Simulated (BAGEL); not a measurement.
# C3H7Cl (SMILES CC(C)Cl): B3LYP/6-31G(d) (density fitting with cc-pvqz-jkfit, spherical functions)

Aim: the energy change on altering one bond length of C3H7Cl at B3LYP/6-31G* (density fitting with cc-pvqz-jkfit, spherical functions), from 2 runs. 

The calculation is run with BAGEL 1.2.2.

**Measured values to compare with.**

From NIST CCCBDB, for the gas: dipole moment 2.17 D.

How close the calculation comes is told below.

## (1) The molecule

The species is C3H7Cl (11 atoms), meant as a singlet with charge 0. As SMILES, `CC(C)Cl`. Geometry: relaxed at PBE0-D4/def2-TZVP.

Bond lengths: C1–C2 1.510 Å, C2–C3 1.510 Å, C2–Cl4 1.804 Å, C1–H5 1.090 Å, C1–H6 1.092 Å, C1–H7 1.094 Å, C2–H8 1.091 Å, C3–H9 1.094 Å, C3–H10 1.092 Å, C3–H11 1.090 Å. Some angles: C1–C2–C3 113.3°, C1–C2–Cl4 109.2°, C3–C2–Cl4 109.2°, C1–C2–H8 110.2°, C3–C2–H8 110.2°, Cl4–C2–H8 104.2°, C2–C1–H5 111.3°, C2–C1–H6 110.6°, C2–C1–H7 109.6°, C2–C3–H9 109.6°.

## (2) A single-point energy at B3LYP/6-31G(d) (density fitting with cc-pvqz-jkfit, spherical functions)

Contents of input.json:

```json
{ "bagel": [

{
  "title": "molecule",
  "basis": "6-31gs.json",
  "df_basis": "cc-pvqz-jkfit",
  "angstrom": "true",
  "geometry": [
    { "atom": "C", "xyz": [   -0.494030,    0.970550,   -0.693980 ] },
    { "atom": "C", "xyz": [   -0.015960,   -0.424850,   -0.369000 ] },
    { "atom": "C", "xyz": [    0.644880,   -0.530530,    0.985040 ] },
    { "atom": "Cl", "xyz": [   -1.413890,   -1.562940,   -0.438200 ] },
    { "atom": "H", "xyz": [   -0.973170,    1.006920,   -1.672700 ] },
    { "atom": "H", "xyz": [   -1.210260,    1.315480,    0.054760 ] },
    { "atom": "H", "xyz": [    0.357330,    1.657460,   -0.698590 ] },
    { "atom": "H", "xyz": [    0.660070,   -0.782640,   -1.147440 ] },
    { "atom": "H", "xyz": [    1.520850,    0.123950,    1.017020 ] },
    { "atom": "H", "xyz": [   -0.044130,   -0.221820,    1.774050 ] },
    { "atom": "H", "xyz": [    0.968310,   -1.551590,    1.189050 ] }
  ]
},
{ "title": "ks", "xc_func": "b3lyp" },
{ "title": "print", "file": "orbitals.molden", "orbitals": "true" }

]}
```

The basis set 6-31G* is read from a file made from the Basis Set Exchange's data (not shown).

Started as:

```sh
$ BAGEL_NUM_THREADS=1 BAGEL input.json > input.out
```

Output:

```text
* using 1 threads per process

  ===============================================================
  ===============================================================

  *** Geometry ***

  { "atom" : "C", "xyz" : [     -0.933581,      1.834074,     -1.311432 ] },
  { "atom" : "C", "xyz" : [     -0.030160,     -0.802850,     -0.697309 ] },
  { "atom" : "C", "xyz" : [      1.218647,     -1.002556,      1.861456 ] },
  { "atom" : "Cl", "xyz" : [     -2.671865,     -2.953529,     -0.828078 ] },
  { "atom" : "H", "xyz" : [     -1.839025,      1.902803,     -3.160945 ] },
  { "atom" : "H", "xyz" : [     -2.287060,      2.485897,      0.103481 ] },
  { "atom" : "H", "xyz" : [      0.675256,      3.132145,     -1.320144 ] },
  { "atom" : "H", "xyz" : [      1.247352,     -1.478975,     -2.168347 ] },
  { "atom" : "H", "xyz" : [      2.873990,      0.234232,      1.921889 ] },
  { "atom" : "H", "xyz" : [     -0.083394,     -0.419179,      3.352469 ] },
  { "atom" : "H", "xyz" : [      1.829841,     -2.932080,      2.246979 ] },

  Number of auxiliary basis functions:      823

  Since a DF basis is specified, we compute 2- and 3-index integrals:
    o Being stored without compression. Storage requirement is 0.036 GB

  Number of basis functions:       74
  Number of electrons      :       42

    * METHOD: MOLECULE                             0.74

  *** Kohn-Sham DFT ***

    * Removing 22110 points whose weight is below 1.00e-10
    * Grid points: 141856

  === Nuclear Repulsion ===
   166.6898408996

       - DIIS with orbital gradients will be used.

  === KS iteration (b3lyp / 6-31gs.json) ===
      0       -511.34311750          0.13246257           0.48
      1       -421.51211588          0.20686567           0.44
      2       -495.36517007          0.10847728           0.46
      3       -549.87206634          0.17304035           0.48
      4       -560.05647132          0.11698000           0.45
      5       -559.43480919          0.13303593           0.46
      6       -558.88735424          0.13579094           0.45
      7       -558.57248953          0.13841429           0.45
      8       -496.86646621          0.14089683           0.45
      9       -564.30573229          0.11081032           0.45
     10       -563.01237531          0.11844617           0.45
     11       -564.43312360          0.11401487           0.45
     12       -564.58858510          0.11136439           0.46
     13       -565.21951689          0.10569651           0.46
     14       -495.69375040          0.15577361           0.45
     15       -569.55136211          0.09258850           0.46
     16       -578.47598100          0.02476545           0.45
     17       -578.67927152          0.01131946           0.45
     18       -578.73213933          0.00300497           0.46
     19       -578.73722304          0.00058951           0.45
     20       -578.73742535          0.00023930           0.46
     21       -578.73744190          0.00013767           0.46
     22       -578.73745240          0.00001407           0.46
     23       -578.73745249          0.00000323           0.46
     24       -578.73745250          0.00000083           0.46
     25       -578.73745250          0.00000028           0.45
     26       -578.73745250          0.00000007           0.48
     27       -578.73745250          0.00000001           0.46
     28       -578.73745250          0.00000001           0.46
    * SCF iteration converged.

    * Permanent dipole moment:
           (   -0.661344,    -0.577204,    -0.067393) a.u.

    * METHOD: KS                                  13.97

    * METHOD: PRINT                                0.01

  ===============================================================
```

Run time: 15 s. Hardware: 1 thread of Arm Neoverse V2, shared host; peak memory 0.51 GiB.

## (3) The distorted shape

Contents of calc.json:

```json
{ "bagel": [

{
  "title": "molecule",
  "basis": "6-31gs.json",
  "df_basis": "cc-pvqz-jkfit",
  "angstrom": "true",
  "geometry": [
    { "atom": "C", "xyz": [    0.080939,    0.926906,    0.480487 ] },
    { "atom": "C", "xyz": [    0.559009,   -0.468494,    0.805467 ] },
    { "atom": "C", "xyz": [    1.219849,   -0.574174,    2.159507 ] },
    { "atom": "Cl", "xyz": [   -0.838921,   -1.606584,    0.736267 ] },
    { "atom": "H", "xyz": [   -0.973170,    1.006920,   -1.672700 ] },
    { "atom": "H", "xyz": [   -0.635291,    1.271836,    1.229227 ] },
    { "atom": "H", "xyz": [    0.932299,    1.613816,    0.475877 ] },
    { "atom": "H", "xyz": [    1.235039,   -0.826284,    0.027027 ] },
    { "atom": "H", "xyz": [    2.095819,    0.080306,    2.191487 ] },
    { "atom": "H", "xyz": [    0.530839,   -0.265464,    2.948517 ] },
    { "atom": "H", "xyz": [    1.543279,   -1.595234,    2.363517 ] }
  ]
},
{ "title": "ks", "xc_func": "b3lyp" },
{ "title": "print", "file": "orbitals.molden", "orbitals": "true" }

]}
```

The basis set 6-31G* is read from a file made from the Basis Set Exchange's data (not shown).

Started as:

```sh
$ BAGEL_NUM_THREADS=1 BAGEL calc.json > calc.out
```

Output:

```text
* using 1 threads per process

  ===============================================================
  ===============================================================

  *** Geometry ***

  { "atom" : "C", "xyz" : [      0.152953,      1.751598,      0.907989 ] },
  { "atom" : "C", "xyz" : [      1.056374,     -0.885325,      1.522112 ] },
  { "atom" : "C", "xyz" : [      2.305181,     -1.085032,      4.080877 ] },
  { "atom" : "Cl", "xyz" : [     -1.585331,     -3.036004,      1.391343 ] },
  { "atom" : "H", "xyz" : [     -1.839025,      1.902803,     -3.160945 ] },
  { "atom" : "H", "xyz" : [     -1.200526,      2.403422,      2.322902 ] },
  { "atom" : "H", "xyz" : [      1.761790,      3.049670,      0.899277 ] },
  { "atom" : "H", "xyz" : [      2.333885,     -1.561450,      0.051074 ] },
  { "atom" : "H", "xyz" : [      3.960524,      0.151756,      4.141310 ] },
  { "atom" : "H", "xyz" : [      1.003140,     -0.501654,      5.571890 ] },
  { "atom" : "H", "xyz" : [      2.916375,     -3.014555,      4.466400 ] },

  Number of auxiliary basis functions:      823

  Since a DF basis is specified, we compute 2- and 3-index integrals:
    o Being stored without compression. Storage requirement is 0.036 GB

  Number of basis functions:       74
  Number of electrons      :       42

    * METHOD: MOLECULE                             0.76

  *** Kohn-Sham DFT ***

    * Removing 20949 points whose weight is below 1.00e-10
    * Grid points: 143017

  === Nuclear Repulsion ===
   163.3901333289

       - DIIS with orbital gradients will be used.

  === KS iteration (b3lyp / 6-31gs.json) ===
      0       -512.16401866          0.13083484           0.47
      1       -419.40690218          0.20502332           0.45
      2       -496.51694011          0.10516789           0.51
      3       -548.47490667          0.17053022           0.45
      4       -561.10566072          0.10923672           0.45
      5       -558.07401355          0.13368244           0.47
      6       -557.73666029          0.13555160           0.46
      7       -557.97217034          0.13461693           0.45
      8       -499.30610687          0.14890187           0.46
      9       -571.26339875          0.08287483           0.47
     10       -568.61287371          0.09754558           0.46
     11       -578.42914138          0.01667001           0.45
     12       -578.33474546          0.02034777           0.46
     13       -578.46916518          0.01118964           0.47
     14       -578.54534314          0.00454363           0.46
     15       -578.55852199          0.00063290           0.46
     16       -578.55868864          0.00023171           0.46
     17       -578.55871144          0.00008993           0.46
     18       -578.55871474          0.00003330           0.46
     19       -578.55871573          0.00000268           0.47
     20       -578.55871573          0.00000192           0.48
     21       -578.55871573          0.00000027           0.48
     22       -578.55871573          0.00000004           0.48
     23       -578.55871573          0.00000001           0.47
     24       -578.55871573          0.00000001           0.47
    * SCF iteration converged.

    * Permanent dipole moment:
           (   -0.946011,    -0.397947,    -0.647300) a.u.

    * METHOD: KS                                  12.32

    * METHOD: PRINT                                0.01

  ===============================================================
```

Run time: 14 s. Hardware: 1 thread of Arm Neoverse V2, shared host; peak memory 0.51 GiB.

## (4) Outcome

Level: B3LYP/6-31G* (density fitting with cc-pvqz-jkfit, spherical functions).

| quantity | value |
| --- | --- |
| first shape: total energy | -578.73745 Eh |
| first shape: dipole moment | 2.24 D |
| first shape: HOMO energy | -7.86 eV |
| first shape: LUMO energy | 0.99 eV |
| first shape: HOMO–LUMO gap | 8.85 eV |
| distorted shape: total energy | -578.55872 Eh |
| distorted shape: dipole moment | 3.08 D |
| distorted shape: HOMO energy | -6.89 eV |
| distorted shape: LUMO energy | -3.12 eV |
| distorted shape: HOMO–LUMO gap | 3.76 eV |
| energy change with the C1–H5 bond stretched from 1.090 to 2.399 Å | 4.864 eV |

In words: One bond (distorted shape) is far stretched, which a spin-restricted single reference describes badly; a broken-symmetry solution may lie lower. With the C1–H5 bond stretched from 1.090 to 2.399 Å the energy rises by 4.86 eV (112 kcal/mol). The first shape isn't relaxed at this level, so the change isn't measured from a minimum. A restricted reference can't describe the breaking bond well at this length. Experiment gives 2.17 D for the dipole moment (NIST CCCBDB), so the computed value is 0.07 D (3 %) too high.
